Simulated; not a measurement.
# BNH₃ (doublet): one geometry, many settings at a displaced geometry (v2)

What do other methods and options give for BNH₃ (doublet) at this geometry, and how long do they take?

Program: an electronic-structure code, Gaussian basis. Level of theory: the settings change from run to run. These are calculated values, not measurements.

22 further runs of the same task are left out: 1 for a known fault of the program, 8 that didn't finish, 13 set aside as unsound or not needed.

### 1 The system

The geometry is a PBE0/def2-TZVP stationary point (not a proven minimum) with its atoms shifted at random (size 0.100 Å).

5 atoms, charge 0, spin multiplicity 2.

Atoms are counted from 1 here; the program's logs count them from 0.

Bond lengths: B1–N2 1.374 Å, B1–H3 1.184 Å, N2–H4 0.940 Å, N2–H5 1.150 Å. Angles: N2–B1–H3 124.6°, B1–N2–H4 123.4°, B1–N2–H5 121.8°, H4–N2–H5 111.0°.

Coordinates:

| atom | x (Å) | y (Å) | z (Å) |
| --- | --- | --- | --- |
| B1 | 0.0902 | -0.1767 | 0.7827 |
| N2 | -0.0746 | 0.0789 | -0.5572 |
| H3 | 0.0020 | 0.6369 | 1.6389 |
| H4 | 0.0851 | 0.9195 | -0.9474 |
| H5 | -0.0180 | -0.7573 | -1.3440 |

### 2 BCCD on UHF/cc-pVDZ

The input, in.yaml:

```yaml
crystal:
  periodic: [false, false, false]
  atoms:
    - {symbol: B, position_ang: [0.090245, -0.176681, 0.782730]}
    - {symbol: N, position_ang: [-0.074630, 0.078871, -0.557191]}
    - {symbol: H, position_ang: [0.001991, 0.636891, 1.638862]}
    - {symbol: H, position_ang: [0.085099, 0.919496, -0.947369]}
    - {symbol: H, position_ang: [-0.017959, -0.757346, -1.343998]}
basis:
  gaussian: {orbitals: cc-pVDZ}
magnetization: {spin_polarized: true, initial_magnetization: 1}
correlation: {method: bccd, electrons: valence}
```

On the command line:

```console
$ dft run in.yaml --threads 1 --pin off --events-out ev --progress --plain --max-ram 2393MiB
```

The log of the run, shortened:

```text
Functional definition: HF
  name "HF"
  cite "Fock, Z. Phys. 61, 126 (1930) doi:10.1007/BF01340294"
  parent pbe
[...]
397 factors; integrals over basis functions are off by at most 1.1e-3 eV
[...]
mean field -2199.70111593 eV, -80.8375249994 hartree, gradient 1.8e-6 eV, S^2 0.756289; 1 other end points of the search recorded, 0 dependent functions left out
determinant -2199.70111593 eV, -80.8375249994 hartree, with singles and doubles -2206.90221535 eV, -81.1021605220 hartree
determinant -2196.36045505 eV, -80.7147579764 hartree, with singles and doubles -2203.59663724 eV, -80.9806827673 hartree
2 core orbitals not correlated: weight in the atoms' cores, before any rotation towards them, 1.000 or more for the frozen orbitals, at most 0.000 for the correlated occupied ones
reference -2199.70111593 eV, -80.8375249994 hartree; 6, 5 occupied and 35, 36 virtual orbitals, 397 factors
second order -6.54165354 eV of doubles, -0.00000000 eV of singles
cycle   1  -7.18855315 eV  change    1.3e-2 eV  update   7.1e-3
[...]
cycle   9  -7.18962748 eV  change    2.7e-6 eV  update   8.1e-6
Total energy: -2206.89074341 eV, -81.1017389362 hartree
```

It took 1.6 s on 1 thread of Arm Neoverse V1, shared host.

From the report: ⟨S²⟩ of the determinant 0.756 (pure doublet: 0.75); correlation -7.1896 eV; largest double amplitude 0.06.

### 3 BCCD on ROHF/cc-pVDZ

in.yaml: that of step 2 with these lines changed.

```diff
@@ -10,3 +10,3 @@
   gaussian: {orbitals: cc-pVDZ}
-magnetization: {spin_polarized: true, initial_magnetization: 1}
+magnetization: {spin_polarized: false, initial_magnetization: 1}
 correlation: {method: bccd, electrons: valence}
```

The command is unchanged.

The log of the run, shortened:

```text
Functional definition: HF
  name "HF"
  cite "Fock, Z. Phys. 61, 126 (1930) doi:10.1007/BF01340294"
  parent pbe
[...]
397 factors; integrals over basis functions are off by at most 1.1e-3 eV
[...]
mean field -2199.66401929 eV, -80.8361617232 hartree, gradient 7.7e-7 eV, S^2 0.750000; 1 other end points of the search recorded, 0 dependent functions left out
[...]
determinant -2199.66401929 eV, -80.8361617232 hartree, with singles and doubles -2206.90194494 eV, -81.1021505846 hartree
determinant -2196.22938048 eV, -80.7099410750 hartree, with singles and doubles -2203.60044078 eV, -80.9808225445 hartree
2 core orbitals not correlated: weight in the atoms' cores, before any rotation towards them, 1.000 or more for the frozen orbitals, at most 0.000 for the correlated occupied ones
reference -2199.66401929 eV, -80.8361617232 hartree; 6, 5 occupied and 35, 36 virtual orbitals, 397 factors
second order -6.55006165 eV of doubles, -0.02170484 eV of singles
cycle   1  -7.22569936 eV  change    1.2e-2 eV  update   7.9e-3
[...]
cycle   9  -7.22653501 eV  change    9.5e-7 eV  update   9.7e-6
Total energy: -2206.89055430 eV, -81.1017319864 hartree
```

It took 1.6 s on 1 thread of Arm Neoverse V1, shared host.

From the report: correlation -7.2265 eV; largest double amplitude 0.06.

### 4 CCSD on UHF/def2-SVP

in.yaml: that of step 3 with these lines changed.

```diff
@@ -9,4 +9,4 @@
 basis:
-  gaussian: {orbitals: cc-pVDZ}
-magnetization: {spin_polarized: false, initial_magnetization: 1}
-correlation: {method: bccd, electrons: valence}
+  gaussian: {orbitals: def2-SVP}
+magnetization: {spin_polarized: true, initial_magnetization: 1}
+correlation: {method: ccsd, electrons: all}
```

Launched as before.

The log of the run, shortened:

```text
Functional definition: HF
  name "HF"
  cite "Fock, Z. Phys. 61, 126 (1930) doi:10.1007/BF01340294"
  parent pbe
[...]
442 factors; integrals over basis functions are off by at most 1.2e-3 eV
[...]
mean field -2197.90525111 eV, -80.7715281847 hartree, gradient 2.2e-6 eV, S^2 0.756198; 1 other end points of the search recorded, 0 dependent functions left out
determinant -2197.90525111 eV, -80.7715281847 hartree, with singles and doubles -2205.22405360 eV, -81.0404892152 hartree
determinant -2194.59167084 eV, -80.6497563558 hartree, with singles and doubles -2201.93431536 eV, -80.9195935647 hartree
reference -2197.90525111 eV, -80.7715281847 hartree; 8, 7 occupied and 35, 36 virtual orbitals, 442 factors
second order -6.68362152 eV of doubles, -0.00000000 eV of singles
cycle   1  -7.31885065 eV  change   -4.8e-5 eV  update   7.7e-4
[...]
cycle   8  -7.31896287 eV  change    9.7e-7 eV  update   1.9e-6
Total energy: -2205.22421398 eV, -81.0404951092 hartree
```

Wall time 2 s (1 thread of Arm Neoverse V1, shared host).

From the report: ⟨S²⟩ of the determinant 0.756 (pure doublet: 0.75); correlation -7.3190 eV; T1 0.014; largest double amplitude 0.05.

### 5 CCSD on UHF/cc-pVDZ

in.yaml: that of step 4 with these lines changed.

```diff
@@ -9,4 +9,6 @@
 basis:
-  gaussian: {orbitals: def2-SVP}
+  gaussian: {orbitals: cc-pVDZ}
 magnetization: {spin_polarized: true, initial_magnetization: 1}
-correlation: {method: ccsd, electrons: all}
+correlation: {method: ccsd, electrons: outside_noble_gas}
+accuracy: high
+scf: {lower_state_search: off}
```

Same command.

The log of the run, shortened:

```text
Functional definition: HF
  name "HF"
  cite "Fock, Z. Phys. 61, 126 (1930) doi:10.1007/BF01340294"
  parent pbe
[...]
957 factors; integrals over basis functions are off by at most 3.2e-9 eV
[...]
mean field -2199.70113650 eV, -80.8375257554 hartree, gradient 5.9e-8 eV, S^2 0.756289; 0 other end points of the search recorded, 0 dependent functions left out
2 core orbitals not correlated: weight in the atoms' cores, before any rotation towards them, 1.000 or more for the frozen orbitals, at most 0.000 for the correlated occupied ones
reference -2199.70113650 eV, -80.8375257554 hartree; 6, 5 occupied and 35, 36 virtual orbitals, 957 factors
second order -6.54166871 eV of doubles, -0.00000000 eV of singles
cycle   1  -6.93941708 eV  change   -4.0e-1 eV  update   6.3e-2
[...]
cycle  24  -7.20120328 eV  change  -5.5e-11 eV  update   1.1e-9
Total energy: -2206.90233978 eV, -81.1021650947 hartree
Checks for a lower state left out: stability, starts, cluster_reference, orbital_swaps, neighbouring_geometries, increment
```

Wall time 2.2 s (1 thread of Arm Neoverse V1, shared host).

From the report: ⟨S²⟩ of the determinant 0.756 (pure doublet: 0.75); correlation -7.2012 eV; T1 0.016; largest double amplitude 0.06.

### 6 BCCD(T) on ROHF/STO-3G

in.yaml: that of step 5 with these lines changed.

```diff
@@ -9,6 +9,4 @@
 basis:
-  gaussian: {orbitals: cc-pVDZ}
-magnetization: {spin_polarized: true, initial_magnetization: 1}
-correlation: {method: ccsd, electrons: outside_noble_gas}
-accuracy: high
-scf: {lower_state_search: off}
+  gaussian: {orbitals: STO-3G}
+magnetization: {spin_polarized: false, initial_magnetization: 1}
+correlation: {method: bccd_t, electrons: valence}
```

Same command.

The log of the run, shortened:

```text
Functional definition: HF
  name "HF"
  cite "Fock, Z. Phys. 61, 126 (1930) doi:10.1007/BF01340294"
  parent pbe
[...]
170 factors; integrals over basis functions are off by at most 5.8e-5 eV
[...]
mean field -2170.79640710 eV, -79.7752965423 hartree, gradient 1.6e-6 eV, S^2 0.750000; 0 other end points of the search recorded, 0 dependent functions left out
2 core orbitals not correlated: weight in the atoms' cores, before any rotation towards them, 1.000 or more for the frozen orbitals, at most 0.000 for the correlated occupied ones
reference -2170.79640710 eV, -79.7752965423 hartree; 6, 5 occupied and 5, 6 virtual orbitals, 170 factors
second order -2.17705831 eV of doubles, -0.00923511 eV of singles
cycle   1  -2.60310043 eV  change   -4.2e-1 eV  update   7.3e-2
[...]
cycle  11  -2.89531613 eV  change    3.4e-6 eV  update   8.7e-6
perturbative correction -0.07563879 eV, -0.0027796741 hartree
Total energy: -2173.76736201 eV, -79.8844771215 hartree
```

It took 0.15 s on 1 thread of Arm Neoverse V1, shared host.

From the report: correlation -2.9710 eV; largest double amplitude 0.08.

### 7 NEVPT2(5,8)/6-31G*

in.yaml: that of step 6 with these lines changed.

```diff
@@ -9,4 +9,4 @@
 basis:
-  gaussian: {orbitals: STO-3G}
+  gaussian: {orbitals: "6-31G*", point_charges: [{charge: 1.00, position_ang: [3.110, 0.221, 0.482]}]}
 magnetization: {spin_polarized: false, initial_magnetization: 1}
-correlation: {method: bccd_t, electrons: valence}
+correlation: {method: sc_nevpt2, electrons: outside_noble_gas, active_space: {window: {electrons: 5, orbitals: 8}}}
```

The command is unchanged.

The log of the run, shortened:

```text
Functional definition: HF
  name "HF"
  cite "Fock, Z. Phys. 61, 126 (1930) doi:10.1007/BF01340294"
  parent pbe
[...]
373 factors; integrals over basis functions are off by at most 9.3e-4 eV
[...]
mean field -2199.47021283 eV, -80.8290394671 hartree, gradient 2.6e-6 eV, S^2 0.750000; 0 other end points of the search recorded, 0 dependent functions left out
reference -2199.47021283 eV, -80.8290394671 hartree; 8, 7 occupied and 28, 29 virtual orbitals, 373 factors
state -2201.29097258 eV, -80.8959511538 hartree
state -2201.29097258 eV, -80.8959511538 hartree; corrected -2205.56735592 eV, -81.0531053429 hartree
state -2200.73538107 eV, -80.8755335424 hartree
state -2200.73538107 eV, -80.8755335424 hartree; corrected -2205.79155074 eV, -81.0613443503 hartree
state -2200.73538107 eV, -80.8755335424 hartree; corrected -2205.79155074 eV, -81.0613443503 hartree
the orbitals are reached from a further start. From the first start the search ends at -2201.29095724 eV, -80.8959505900 hartree
WARN: the results are in doubt because another end's mean lies 0.556 eV lower, and its corrected mean 0.224 eV higher
Total energy: -2205.79155074 eV, -81.0613443503 hartree
In doubt: another end's mean lies 0.556 eV lower, and its corrected mean 0.224 eV higher
```

It took 6 s on 1 thread of Arm Neoverse V1, shared host.

From the report: 1,568 determinants; active occupations 1.97, 1.97, 1.00, 0.04, 0.01, 0.01, 0.00, 0.00. Mind the lines of doubt at the end of the log.

### 8 All runs side by side

Where basis and cores are those of an earlier UCCSDT(Q)/cc-pVDZ run (-2207.1277 eV), and the state is the same kind, the miss against it is given. † marks a result that the program doubts.

| level | correlated | functions | energy (eV) | from UCCSDT(Q) (meV) | time |
| --- | --- | --- | --- | --- | --- |
| BCCD on UHF/cc-pVDZ | valence | 43 | -2206.8907 | 236.9 | 1.6 s |
| BCCD on ROHF/cc-pVDZ | valence | 43 | -2206.8906 | 237.1 | 1.6 s |
| CCSD on UHF/def2-SVP | all | 43 | -2205.2242 |  | 2 s |
| CCSD on UHF/cc-pVDZ | outside noble gas | 43 | -2206.9023 | 225.3 | 2.2 s |
| BCCD(T) on ROHF/STO-3G | valence | 13 | -2173.7674 |  | 0.15 s |
| NEVPT2(5,8)/6-31G* (beside a point charge) † | outside noble gas | 36 | -2205.7916 |  | 6 s |

### 9 What came out

| quantity | value |
| --- | --- |
| runs | 6 |
| quickest | BCCD(T) on ROHF/STO-3G, 0.15 s |
| slowest | NEVPT2(5,8)/6-31G* (beside a point charge) †, 6 s |

**Reading.** Total energies in different bases, with other cores or another treatment of relativity can't be set against each other. NEVPT2(5,8)/6-31G* (beside a point charge) † took 40 times as long as BCCD(T) on ROHF/STO-3G; the jobs differ in more than the method. Among the correlated runs with a miss given, it spans +225 to +237 meV.
